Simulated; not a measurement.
# SiCl (doublet): from Hartree-Fock to the top rungs at distance Si1–Cl2 = 3.776 Å, cc-pVTZ, part 2 of 2

Gaussian basis; cc-pVTZ, core rule «outside noble gas», up to 10 orbitals frozen.

### 11 CASSCF and MRCISD+Q, 11 electrons in 8 orbitals

in.yaml reads:

```yaml
crystal:
  periodic: [false, false, false]
  atoms:
    - {symbol: Si, position_ang: [0.000000, 0.000000, 0.000000]}
    - {symbol: Cl, position_ang: [0.000000, 0.000000, 3.776000]}
basis:
  gaussian: {orbitals: cc-pVTZ}
magnetization: {spin_polarized: false, initial_magnetization: 1}
correlation: {method: fic_mrcisd_q, electrons: outside_noble_gas, active_space: {window: {electrons: 11, orbitals: 8}, shells: [{species: Cl, l: s, shell: 3}, {species: Cl, l: p, shell: 3}, {species: Si, l: s, shell: 3}, {species: Si, l: p, shell: 3}]}}
```

Run with:

```sh
$ dft run in.yaml --threads 2 --pin off --events-out ev --progress --plain --max-ram 24576MiB --backend cuda --devices 0, --max-vram 18GiB
```

What it wrote, cut to the lines that bear on the results:

```text
Functional definition: HF
  name "HF"
  cite "Fock, Z. Phys. 61, 126 (1930) doi:10.1007/BF01340294"
  parent pbe
[...]
697 factors; integrals over basis functions are off by at most 1.7e-7 eV
[...]
mean field -20362.44670490 eV, -748.3061142429 hartree, gradient 6.0e-6 eV, S^2 0.750000; 13 other end points of the search recorded, 0 dependent functions left out
reference -20362.44670490 eV, -748.3061142429 hartree; 16, 15 occupied and 52, 53 virtual orbitals, 697 factors
state -20363.82296989 eV, -748.3566910485 hartree
contracted CI cycle   1: correlation 0.00000000 eV, 0.0000000000 hartree, residual 2.22e1 eV
contracted CI cycle   2: correlation -6.18110128 eV, -0.2271512824 hartree, residual 3.73e0 eV
contracted CI cycle   3: correlation -6.40003523 eV, -0.2351969567 hartree, residual 9.01e-1 eV
contracted CI cycle   4: correlation -6.41153409 eV, -0.2356195319 hartree, residual 2.38e-1 eV
contracted CI cycle   5: correlation -6.41236309 eV, -0.2356499970 hartree, residual 5.70e-2 eV
contracted CI cycle   6: correlation -6.41240630 eV, -0.2356515850 hartree, residual 1.15e-2 eV
contracted CI cycle   7: correlation -6.41240808 eV, -0.2356516504 hartree, residual 2.77e-3 eV
contracted CI cycle   8: correlation -6.41240818 eV, -0.2356516542 hartree, residual 6.77e-4 eV
state -20363.82296989 eV, -748.3566910485 hartree; corrected -20370.93797084 eV, -748.6181625105 hartree
Total energy: -20370.93797084 eV, -748.6181625105 hartree
Checks for a lower state left out: starts, orbital_swaps
```

It took 8.5 s on 1 × H100 (card shared with other runs) with 2 threads of AMD EPYC 7R13, shared host; peak host memory 0.82 GiB.

From the report: 392 determinants; active occupations 2.00, 2.00, 2.00, 1.96, 1.57, 1.00, 0.43, 0.05.

### 12 CASSCF and NEVPT4(SD), 11 electrons in 8 orbitals

in.yaml reads:

```yaml
crystal:
  periodic: [false, false, false]
  atoms:
    - {symbol: Si, position_ang: [0.000000, 0.000000, 0.000000]}
    - {symbol: Cl, position_ang: [0.000000, 0.000000, 3.776000]}
basis:
  gaussian: {orbitals: cc-pVTZ}
magnetization: {spin_polarized: false, initial_magnetization: 1}
correlation: {method: fic_nevpt4_sd, electrons: outside_noble_gas, active_space: {window: {electrons: 11, orbitals: 8}, shells: [{species: Cl, l: s, shell: 3}, {species: Cl, l: p, shell: 3}, {species: Si, l: s, shell: 3}, {species: Si, l: p, shell: 3}]}}
```

Launched as before.

What it wrote, cut to the lines that bear on the results:

```text
Functional definition: HF
  name "HF"
  cite "Fock, Z. Phys. 61, 126 (1930) doi:10.1007/BF01340294"
  parent pbe
[...]
697 factors; integrals over basis functions are off by at most 1.7e-7 eV
[...]
mean field -20362.44670490 eV, -748.3061142429 hartree, gradient 6.0e-6 eV, S^2 0.750000; 13 other end points of the search recorded, 0 dependent functions left out
reference -20362.44670490 eV, -748.3061142429 hartree; 16, 15 occupied and 52, 53 virtual orbitals, 697 factors
state -20363.82296989 eV, -748.3566910485 hartree
state -20363.82296989 eV, -748.3566910485 hartree; corrected -20370.85449043 eV, -748.6150946621 hartree
Total energy: -20370.85449043 eV, -748.6150946621 hartree
Checks for a lower state left out: starts, orbital_swaps
```

Wall time 8 s (1 × H100 (card shared with other runs) with 2 threads of AMD EPYC 7R13, shared host); peak host memory 0.82 GiB.

From the report: 392 determinants; active occupations 2.00, 2.00, 2.00, 1.96, 1.57, 1.00, 0.43, 0.05.

### 13 CASSCF and NEVPT2, 11 electrons in 8 orbitals

in.yaml reads:

```yaml
crystal:
  periodic: [false, false, false]
  atoms:
    - {symbol: Si, position_ang: [0.000000, 0.000000, 0.000000]}
    - {symbol: Cl, position_ang: [0.000000, 0.000000, 3.776000]}
basis:
  gaussian: {orbitals: cc-pVTZ}
magnetization: {spin_polarized: false, initial_magnetization: 1}
correlation: {method: sc_nevpt2, electrons: outside_noble_gas, active_space: {window: {electrons: 11, orbitals: 8}, shells: [{species: Cl, l: s, shell: 3}, {species: Cl, l: p, shell: 3}, {species: Si, l: s, shell: 3}, {species: Si, l: p, shell: 3}]}}
```

Run with:

```sh
$ dft run in.yaml --threads 1 --pin off --events-out ev --progress --plain --max-ram 4096MiB --backend cpu
```

What it wrote, cut to the lines that bear on the results:

```text
Functional definition: HF
  name "HF"
  cite "Fock, Z. Phys. 61, 126 (1930) doi:10.1007/BF01340294"
  parent pbe
[...]
697 factors; integrals over basis functions are off by at most 1.7e-7 eV
[...]
mean field -20362.44670490 eV, -748.3061142429 hartree, gradient 6.0e-6 eV, S^2 0.750000; 13 other end points of the search recorded, 0 dependent functions left out
reference -20362.44670490 eV, -748.3061142429 hartree; 16, 15 occupied and 52, 53 virtual orbitals, 697 factors
state -20363.82296989 eV, -748.3566910485 hartree
state -20363.82296989 eV, -748.3566910485 hartree; corrected -20369.30649606 eV, -748.5582069185 hartree
Total energy: -20369.30649606 eV, -748.5582069185 hartree
Checks for a lower state left out: starts, orbital_swaps
```

It took 5.5 s on 1 thread of AMD EPYC 7R13, shared host; peak memory 0.25 GiB.

From the report: 392 determinants; active occupations 2.00, 2.00, 2.00, 1.96, 1.57, 1.00, 0.43, 0.05.

### 14 How many determinants matter

Natural occupations of the CASSCF valence state about the gap (report; correlated orbitals 2 to 8): 1.999, 1.998, 1.956, 1.568, 1.001, 0.431, 0.048. The count of effectively unpaired electrons, Σ n²(2 − n)², is 1.93; a single determinant of this spin has 1.

### 15 Misses and costs

No level here is safe as a reference; RCCSDT(Q) serves as a yardstick only. Rows without a time are mean-field rows or come out of runs for another level: lower rungs of the coupled-cluster runs, CASSCF and MRCISD of the multireference runs, or the Hartree-Fock search.

Differences are taken before rounding.

```tsv
method	energy from the lowest ROHF (kJ/mol)	from RCCSDT(Q) (kJ/mol)	time
ROHF	0.0	+840.5	
UHF	-103.7	+736.8	
RMP2	-677.9	+162.7	
UMP2	-678.0	+162.5	
CISD	-690.2	+150.3	11 s
RCCSD	-774.4	+66.1	
UCCSD	-792.5	+48.1	
RCCSD(T)	-825.3	+15.2	23 s
UCCSD(T)	-817.9	+22.6	71 s
BCCD(T)	-819.6	+20.9	38 s
RCCSDT	-827.8	+12.7	
UCCSDT	-829.8	+10.7	
RCCSDT(Q)	-840.5	0	33 s (GPU)
UCCSDT(Q)	-834.6	+5.9	64 s (GPU)
CASSCF pair	-92.6	+747.9	
NEVPT2 pair	-707.3	+133.2	9.5 s
MRCISD pair	-739.3	+101.2	
MRCISD+Q pair	-816.5	+24.0	14 s (GPU)
CASSCF valence	-132.8	+707.7	
NEVPT2 valence	-661.9	+178.6	5.5 s
NEVPT4(SD) valence	-811.2	+29.3	8 s (GPU)
MRCISD valence	-751.5	+89.0	
MRCISD+Q valence	-819.3	+21.2	8.5 s (GPU)
```

Some runs used a GPU and others CPU threads alone; cost is compared among the CPU runs only.

Among the levels timed on like hardware, those that no quicker one beats, quickest first: NEVPT2 valence (5.5 s, +178.6 kJ/mol); NEVPT2 pair (9.5 s, +133.2 kJ/mol); RCCSD(T) (23 s, +15.2 kJ/mol).

### 16 Results

This closing draws on all 2 parts.

| quantity | value |
| --- | --- |
| RCCSDT(Q) from the ROHF energy | -8.7113 eV |
| RMP2 from RCCSDT(Q) | +162.7 kJ/mol |
| UMP2 from RCCSDT(Q) | +162.5 kJ/mol |
| RCCSD from RCCSDT(Q) | +66.1 kJ/mol |
| RCCSD(T) from RCCSDT(Q) | +15.2 kJ/mol |
| UCCSD(T) from RCCSDT(Q) | +22.6 kJ/mol |
| UCCSDT(Q) from RCCSDT(Q) | +5.9 kJ/mol |
| NEVPT2 pair from RCCSDT(Q) | +133.2 kJ/mol |
| MRCISD+Q pair from RCCSDT(Q) | +24.0 kJ/mol |
| NEVPT2 valence from RCCSDT(Q) | +178.6 kJ/mol |
| T1 diagnostic | 0.090 |
| effectively unpaired electrons | 1.93 |

RCCSD(T) lands +15.2 kJ/mol from the yardstick (1.8 % of the correlation energy). CCSD(T) misses by +15.2 kJ/mol on the restricted determinant and by +22.6 kJ/mol on the unrestricted one; the two need not hold the same state or core. With 1.9 effectively unpaired electrons against 1 the state is strongly multireference. Warnings: spin contamination; large T1 diagnostic.

With open shells the CI space here admits some higher excitations, so it is larger than plain CISD.
